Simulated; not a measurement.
Problem. PbF₂ (fluorite, Fm-3m) is relaxed with PBE in a plane-wave PAW code. What lattice parameters of the conventional cell result?

Solution. a = 6.001 Å.

Problem. Is it a metal or does it have a gap at this level?

Solution. A gap of 4.42 eV, indirect.

Measured, for comparison: a (Å) 5.940 [temperature not stated; as given in E. Cadelano, G. Cappellini, The European Physical Journal B (2011), arXiv:1107.5962] against 6.001. The calculation is for a static lattice.

The PBE relaxation kept the symmetry of its start. Scalar-relativistic: spin–orbit coupling is off unless named, which matters more the heavier the elements.

Potentials: the later of the program's two PAW sets.
